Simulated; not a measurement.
**P2HF (singlet): one geometry, many settings**

What do other methods and options give for P2HF (singlet) at this geometry, and how long do they take?

Computed with an electronic-structure code, Gaussian basis. Level: the settings change from run to run.

16 further runs of the same task are left out: 6 for a known fault of the program, 4 that didn't finish, 6 set aside as unsound or not needed.

### Step 1. The system

The geometry is a PBE0/def2-TZVP stationary point (not a proven minimum).

4 atoms, charge 0, spin multiplicity 1.

Atoms are counted from 1 here; the program's logs count them from 0.

Bond lengths: F1–P2 1.585 Å, P2–P3 1.892 Å, P2–H4 1.406 Å. Angles: F1–P2–P3 131.1°, F1–P2–H4 96.2°, P3–P2–H4 132.7°.

### Step 2. CISDT/STO-3G

Input file in.yaml:

```yaml
crystal:
  periodic: [false, false, false]
  atoms:
    - {symbol: F, position_ang: [0.000000, -0.462650, 1.706368]}
    - {symbol: P, position_ang: [0.000000, 0.385133, 0.367425]}
    - {symbol: P, position_ang: [0.000000, -0.154977, -1.446144]}
    - {symbol: H, position_ang: [0.000000, 1.647710, 0.985897]}
basis:
  gaussian: {orbitals: STO-3G}
correlation: {active_space: {ras: {orbitals: [9, 0, 4], electrons: 18, max_holes: 3, max_particles: 3}, fixed_orbitals: true}}
accuracy: high
output: {forces: true}
```

Command:

```bash
$ dft run in.yaml --threads 1 --pin off --events-out ev --progress --plain --max-ram 2393MiB
```

Standard output:

```text
Functional definition: HF
  name "HF"
  cite "Fock, Z. Phys. 61, 126 (1930) doi:10.1007/BF01340294"
  parent pbe
  exchange = exact_x
  correlation = 0
435 factors; integrals over basis functions are off by at most 2.7e-8 eV
mean field evaluation 1: about -21011.1985 eV, gradient 2.9e1 eV
mean field evaluation 2: about -21011.2547 eV, gradient 2.9e1 eV
mean field evaluation 4: about -21015.1389 eV, gradient 3.2e0 eV
mean field evaluation 8: about -21015.2948 eV, gradient 6.3e-5 eV
mean field evaluation 16: about -20993.4948 eV, gradient 4.1e1 eV
mean field -21015.29169377 eV, -772.2977250698 hartree, gradient 8.8e-8 eV, S^2 0.000000; 2 other end points of the search recorded, 0 dependent functions left out
reference -21015.29169377 eV, -772.2977250698 hartree; 20, 20 occupied and 4, 4 virtual orbitals, 435 factors
state -21018.50242935 eV, -772.4157174258 hartree
the calculation of the forces begins
Total energy: -21018.50242935 eV, -772.4157174258 hartree
Atom 0 at     0.000000    -0.462650     1.706368 Å, force     0.000000    -2.407970     3.411878 eV/Å
Atom 1 at     0.000000     0.385133     0.367425 Å, force    -0.000000     2.430136    -2.156186 eV/Å
Atom 2 at     0.000000    -0.154977    -1.446144 Å, force     0.000000    -0.412739    -1.244750 eV/Å
Atom 3 at     0.000000     1.647710     0.985897 Å, force    -0.000000     0.390573    -0.010941 eV/Å
Dipole moment:    -0.000000     0.186629     0.164437 e Å
```

Run time: 0.75 s. Hardware: 1 thread of Arm Neoverse V1, shared host.

From the report: 9,073 determinants.

### Step 3. CCSDT on RHF/STO-3G

in.yaml: that of step 2 with these lines changed.

```diff
@@ -9,4 +9,6 @@
   gaussian: {orbitals: STO-3G}
-correlation: {active_space: {ras: {orbitals: [9, 0, 4], electrons: 18, max_holes: 3, max_particles: 3}, fixed_orbitals: true}}
+magnetization: {spin_polarized: false}
+correlation: {method: ccsdt, electrons: outside_noble_gas}
 accuracy: high
+scf: {lower_state_search: full}
 output: {forces: true}
```

The command is unchanged.

Standard output, cut to the lines that bear on the results:

```text
Functional definition: HF
  name "HF"
  cite "Fock, Z. Phys. 61, 126 (1930) doi:10.1007/BF01340294"
  parent pbe
[...]
435 factors; integrals over basis functions are off by at most 2.7e-8 eV
[...]
mean field -21015.29169377 eV, -772.2977250698 hartree, gradient 8.8e-8 eV, S^2 0.000000; 2 other end points of the search recorded, 0 dependent functions left out; unrestricted orbitals would lower it
11 core orbitals not correlated: weight in the atoms' cores, before any rotation towards them, 1.000 or more for the frozen orbitals, at most 0.000 for the correlated occupied ones
reference -21015.29169377 eV, -772.2977250698 hartree; 9, 9 occupied and 4, 4 virtual orbitals, 435 factors
second order -2.45459001 eV of doubles, -0.00000000 eV of singles
cycle   1  -2.79907485 eV  change   -3.4e-1 eV  update   1.2e-1
[...]
cycle  31  -3.42567351 eV  change   -1.8e-9 eV  update   1.3e-9
[...]
Total energy: -21018.71736728 eV, -772.4236162493 hartree
Atom 0 at     0.000000    -0.462650     1.706368 Å, force    -0.000000    -2.477799     3.634293 eV/Å
Atom 1 at     0.000000     0.385133     0.367425 Å, force    -0.000000     2.355976    -2.393033 eV/Å
Atom 2 at     0.000000    -0.154977    -1.446144 Å, force     0.000000    -0.448988    -1.385681 eV/Å
Atom 3 at     0.000000     1.647710     0.985897 Å, force     0.000000     0.570811     0.144421 eV/Å
Dipole moment:    -0.000000     0.185392     0.177834 e Å
```

It took 1.2 s on 1 thread of Arm Neoverse V1, shared host.

From the report: correlation -3.4257 eV; T1 0.036; largest double amplitude 0.18.

### Step 4. CISD/def2-mTZVP

Input file in.yaml:

```yaml
crystal:
  periodic: [false, false, false]
  atoms:
    - {symbol: F, position_ang: [0.000000, -0.462650, 1.706368]}
    - {symbol: P, position_ang: [0.000000, 0.385133, 0.367425]}
    - {symbol: P, position_ang: [0.000000, -0.154977, -1.446144]}
    - {symbol: H, position_ang: [0.000000, 1.647710, 0.985897]}
basis:
  gaussian: {orbitals: def2-mTZVP}
correlation: {active_space: {ras: {orbitals: [9, 0, 46], electrons: 18, max_holes: 2, max_particles: 2}, fixed_orbitals: true}}
```

The command is unchanged.

Standard output:

```text
Functional definition: HF
  name "HF"
  cite "Fock, Z. Phys. 61, 126 (1930) doi:10.1007/BF01340294"
  parent pbe
  exchange = exact_x
  correlation = 0
532 factors; integrals over basis functions are off by at most 1.2e-3 eV
mean field evaluation 1: about -21263.9842 eV, gradient 2.5e1 eV
mean field evaluation 2: about -21264.0461 eV, gradient 2.5e1 eV
mean field evaluation 4: about -21265.5180 eV, gradient 2.3e0 eV
mean field evaluation 8: about -21265.5690 eV, gradient 4.2e-1 eV
mean field -21265.57299523 eV, -781.4953932516 hartree, gradient 6.5e-6 eV, S^2 0.000000; 0 other end points of the search recorded, 0 dependent functions left out
reference -21265.57299523 eV, -781.4953932516 hartree; 20, 20 occupied and 46, 46 virtual orbitals, 532 factors
state -21276.10317175 eV, -781.8823701010 hartree
Total energy: -21276.10317175 eV, -781.8823701010 hartree
```

Wall time 4.5 s (1 thread of Arm Neoverse V1, shared host).

From the report: 129,889 determinants.

### Step 5. MP2 on RHF/6-31++G**

in.yaml: that of step 4 with these lines changed.

```diff
@@ -8,3 +8,5 @@
 basis:
-  gaussian: {orbitals: def2-mTZVP}
-correlation: {active_space: {ras: {orbitals: [9, 0, 46], electrons: 18, max_holes: 2, max_particles: 2}, fixed_orbitals: true}}
+  gaussian: {orbitals: "6-31++G**"}
+magnetization: {spin_polarized: false}
+correlation: {method: mp2, electrons: outside_noble_gas}
+output: {forces: true}
```

Launched as before.

Standard output, cut to the lines that bear on the results:

```text
Functional definition: HF
  name "HF"
  cite "Fock, Z. Phys. 61, 126 (1930) doi:10.1007/BF01340294"
  parent pbe
[...]
601 factors; integrals over basis functions are off by at most 1.1e-3 eV
[...]
mean field -21263.54770279 eV, -781.4209651272 hartree, gradient 3.6e-6 eV, S^2 0.000000; 0 other end points of the search recorded, 0 dependent functions left out; unrestricted orbitals would lower it
[...]
11 core orbitals not correlated: weight in the atoms' cores, before any rotation towards them, 1.000 or more for the frozen orbitals, at most 0.000 for the correlated occupied ones
reference -21263.54770279 eV, -781.4209651272 hartree; 9, 9 occupied and 51, 51 virtual orbitals, 601 factors
second order -10.96049967 eV of doubles, -0.00000000 eV of singles
[...]
Total energy: -21274.50820246 eV, -781.8237560609 hartree
Atom 0 at     0.000000    -0.462650     1.706368 Å, force     0.000000    -0.834677     1.337970 eV/Å
Atom 1 at     0.000000     0.385133     0.367425 Å, force     0.000000     1.228609    -0.648305 eV/Å
Atom 2 at     0.000000    -0.154977    -1.446144 Å, force    -0.000000    -0.142157    -0.548944 eV/Å
Atom 3 at     0.000000     1.647710     0.985897 Å, force     0.000000    -0.251775    -0.140721 eV/Å
Dipole moment:    -0.000000     0.326128     0.129417 e Å
```

It took 1.4 s on 1 thread of Arm Neoverse V1, shared host.

### Step 6. MP2 on UHF/def2-SVP

in.yaml: that of step 5 with these lines changed.

```diff
@@ -8,5 +8,5 @@
 basis:
-  gaussian: {orbitals: "6-31++G**"}
-magnetization: {spin_polarized: false}
+  gaussian: {orbitals: def2-SVP}
+magnetization: {spin_polarized: true, initial_magnetization: 0}
+hamiltonian: {pseudopotentials: {relativity: scalar}}
 correlation: {method: mp2, electrons: outside_noble_gas}
-output: {forces: true}
```

Launched as before.

Standard output, cut to the lines that bear on the results:

```text
Functional definition: HF
  name "HF"
  cite "Fock, Z. Phys. 61, 126 (1930) doi:10.1007/BF01340294"
  parent pbe
[...]
497 factors; integrals over basis functions are off by at most 1.1e-3 eV
[...]
mean field -21298.19011353 eV, -782.6940502406 hartree, gradient 3.5e-6 eV, S^2 0.080539; 5 other end points of the search recorded, 0 dependent functions left out
11 core orbitals not correlated: weight in the atoms' cores, before any rotation towards them, 1.000 or more for the frozen orbitals, at most 0.000 for the correlated occupied ones
reference -21298.19011353 eV, -782.6940502406 hartree; 9, 9 occupied and 35, 35 virtual orbitals, 497 factors
second order -11.21660878 eV of doubles, -0.00000000 eV of singles
Total energy: -21309.40672232 eV, -783.1062530105 hartree
Relativity: scalar
```

Run time: 1.8 s. Hardware: 1 thread of Arm Neoverse V1, shared host.

From the report: ⟨S²⟩ of the determinant 0.081 (pure singlet: 0.00).

### Step 7. CCSD/def2-mTZVP

Input file in.yaml:

```yaml
crystal:
  periodic: [false, false, false]
  atoms:
    - {symbol: F, position_ang: [0.000000, -0.462650, 1.706368]}
    - {symbol: P, position_ang: [0.000000, 0.385133, 0.367425]}
    - {symbol: P, position_ang: [0.000000, -0.154977, -1.446144]}
    - {symbol: H, position_ang: [0.000000, 1.647710, 0.985897]}
basis:
  gaussian: {orbitals: def2-mTZVP}
magnetization: {spin_polarized: false}
hamiltonian: {xc: {name: PBE0}}
correlation: {method: ccsd, electrons: all}
```

The command is unchanged.

Standard output, cut to the lines that bear on the results:

```text
Functional definition: PBE0
  name "PBE0"
  cite "Adamo & Barone, J. Chem. Phys. 110, 6158 (1999) doi:10.1063/1.478522"
  cite "Perdew, Burke & Ernzerhof, Phys. Rev. Lett. 77, 3865 (1996) doi:10.1103/PhysRevLett.77.3865"
  parent pbe
[...]
532 factors; integrals over basis functions are off by at most 1.2e-3 eV
[...]
mean field -21301.28363540 eV, -782.8077350724 hartree, gradient 3.7e-6 eV, S^2 0.000000; 0 other end points of the search recorded, 0 dependent functions left out
reference -21264.97813677 eV, -781.4735326063 hartree; 20, 20 occupied and 46, 46 virtual orbitals, 532 factors
second order -14.34229920 eV of doubles, -0.50705391 eV of singles
cycle   1  -14.01349176 eV  change    8.2e-1 eV  update   1.3e-1
[...]
cycle  10  -14.60085355 eV  change    1.4e-5 eV  update   1.8e-5
Total energy: -21279.57899032 eV, -782.0101040774 hartree
```

Wall time 3.3 s (1 thread of Arm Neoverse V1, shared host).

From the report: correlation -14.6009 eV; T1 0.006; largest double amplitude 0.12. The orbitals are Kohn-Sham ones, so correlation energy and T1 don't compare with those on Hartree-Fock orbitals.

### Step 8. CCSDT(Q)/B on UHF/6-31G

in.yaml: that of step 7 with these lines changed.

```diff
@@ -8,5 +8,5 @@
 basis:
-  gaussian: {orbitals: def2-mTZVP}
-magnetization: {spin_polarized: false}
-hamiltonian: {xc: {name: PBE0}}
-correlation: {method: ccsd, electrons: all}
+  gaussian: {orbitals: 6-31G}
+magnetization: {spin_polarized: true, initial_magnetization: 0}
+correlation: {method: ccsdt_q_b, electrons: outside_noble_gas}
+scf: {lower_state_search: full}
```

The command is unchanged.

Standard output, cut to the lines that bear on the results:

```text
Functional definition: HF
  name "HF"
  cite "Fock, Z. Phys. 61, 126 (1930) doi:10.1007/BF01340294"
  parent pbe
[...]
727 factors; integrals over basis functions are off by at most 5.7e-8 eV
[...]
mean field -21259.48615973 eV, -781.2717061726 hartree, gradient 3.0e-6 eV, S^2 0.065332; 7 other end points of the search recorded, 0 dependent functions left out
determinant -21259.48615973 eV, -781.2717061726 hartree, with singles and doubles -21266.59639243 eV, -781.5330024052 hartree
determinant -21257.92852560 eV, -781.2144641744 hartree, with singles and doubles -21264.17137897 eV, -781.4438848040 hartree
determinant -21259.48422934 eV, -781.2716352323 hartree, with singles and doubles -21266.60052587 eV, -781.5331543063 hartree
determinant -21259.48615973 eV, -781.2717061726 hartree, with singles and doubles -21266.59888800 eV, -781.5330941155 hartree
determinant -21259.48422934 eV, -781.2716352323 hartree, with singles and doubles -21266.59985655 eV, -781.5331297090 hartree
11 core orbitals not correlated: weight in the atoms' cores, before any rotation towards them, 1.000 or more for the frozen orbitals, at most 0.000 for the correlated occupied ones
reference -21259.48422934 eV, -781.2716352323 hartree; 9, 9 occupied and 17, 17 virtual orbitals, 727 factors
second order -6.66859815 eV of doubles, -0.00000000 eV of singles
cycle   1  -6.69688292 eV  change   -2.8e-2 eV  update   1.2e-1
[...]
cycle  17  -7.32409204 eV  change    1.3e-6 eV  update   1.1e-6
perturbative correction -0.03322579 eV, -0.0012210254 hartree
Total energy: -21266.84154718 eV, -781.5420116759 hartree
```

Wall time 21 s (1 thread of Arm Neoverse V1, shared host); peak memory 0.44 GiB.

From the report: ⟨S²⟩ of the determinant 0.000 (pure singlet: 0.00); correlation -7.3573 eV; T1 0.029; largest double amplitude 0.16.

### Step 9. CCSDT(Q)/B/STO-3G

in.yaml: that of step 8 with these lines changed.

```diff
@@ -8,5 +8,7 @@
 basis:
-  gaussian: {orbitals: 6-31G}
+  gaussian: {orbitals: STO-3G}
 magnetization: {spin_polarized: true, initial_magnetization: 0}
-correlation: {method: ccsdt_q_b, electrons: outside_noble_gas}
+hamiltonian: {xc: {name: r2SCAN}}
+correlation: {method: ccsdt_q_b, electrons: all}
+accuracy: high
 scf: {lower_state_search: full}
```

Same command.

Standard output, cut to the lines that bear on the results:

```text
Functional definition: r2SCAN
  name "r2SCAN"
  cite "Furness, Kaplan, Ning, Perdew & Sun, J. Phys. Chem. Lett. 11, 8208 (2020) doi:10.1021/acs.jpclett.0c02405"
  cite "Furness, Kaplan, Ning, Perdew & Sun, J. Phys. Chem. Lett. 11, 9248 (2020) doi:10.1021/acs.jpclett.0c03077"
  parent r2scan
[...]
435 factors; integrals over basis functions are off by at most 2.7e-8 eV
[...]
mean field -21055.46282489 eV, -773.7739869093 hartree, gradient 7.7e-9 eV, S^2 0.000000; 3 other end points of the search recorded, 0 dependent functions left out
reference -21014.19041656 eV, -772.2572538788 hartree; 20, 20 occupied and 4, 4 virtual orbitals, 435 factors
second order -3.84873901 eV of doubles, -0.74394223 eV of singles
cycle   1  -3.80730288 eV  change    7.6e-1 eV  update   1.6e-1
[...]
cycle  26  -4.57729940 eV  change   -4.5e-9 eV  update   3.7e-9
perturbative correction -0.03339605 eV, -0.0012272824 hartree
Total energy: -21018.80111202 eV, -772.4266938116 hartree
```

It took 25 s on 1 thread of Arm Neoverse V1, shared host; peak memory 0.91 GiB.

From the report: ⟨S²⟩ of the determinant 0.000 (pure singlet: 0.00); correlation -4.6107 eV; T1 0.015; largest double amplitude 0.18. The orbitals are Kohn-Sham ones, so correlation energy and T1 don't compare with those on Hartree-Fock orbitals.

### Step 10. The runs in one table

| level | correlated | functions | energy (eV) | time |
| --- | --- | --- | --- | --- |
| CISDT/STO-3G | outside noble gas | 24 | -21018.5024 | 0.75 s |
| CCSDT on RHF/STO-3G | outside noble gas | 24 | -21018.7174 | 1.2 s |
| CISD/def2-mTZVP | valence | 66 | -21276.1032 | 4.5 s |
| MP2 on RHF/6-31++G** | outside noble gas | 71 | -21274.5082 | 1.4 s |
| MP2 on UHF/def2-SVP (relativity set) | outside noble gas | 55 | -21309.4067 | 1.8 s |
| CCSD/def2-mTZVP (on PBE0 orbitals) | all | 66 | -21279.5790 | 3.3 s |
| CCSDT(Q)/B on UHF/6-31G | outside noble gas | 37 | -21266.8415 | 21 s |
| CCSDT(Q)/B/STO-3G (on r2SCAN orbitals) | all | 24 | -21018.8011 | 25 s |

### Step 11. Outcome

| quantity | value |
| --- | --- |
| runs | 8 |
| quickest | CISDT/STO-3G, 0.75 s |
| slowest | CCSDT(Q)/B/STO-3G (on r2SCAN orbitals), 25 s |

**Reading.** Total energies in different bases, with other cores or another treatment of relativity can't be set against each other. CCSDT(Q)/B/STO-3G (on r2SCAN orbitals) took 33 times as long as CISDT/STO-3G; the jobs differ in more than the method.
